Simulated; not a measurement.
Task: Au (fcc (Cu type), Fm-3m) is relaxed with the unnamed program at the PBE+D3(BJ) level (PAW). What lattice parameters of the conventional cell result?

Result: a = 4.102 Å.

Measured, for comparison: a (Å) 4.062 [static lattice; 0 K; as given in Daniel Mejia-Rodriguez, S. B. Trickey, Physical review. B. (2018), arXiv:1807.09216] against 4.102. The calculation is for a static lattice.

Symmetry was held in the PBE+D3(BJ) relaxation. The pairwise dispersion correction was not fitted to metals. Spin–orbit coupling is left out wherever it is not named.

Potentials: the earlier of the program's two PAW sets.
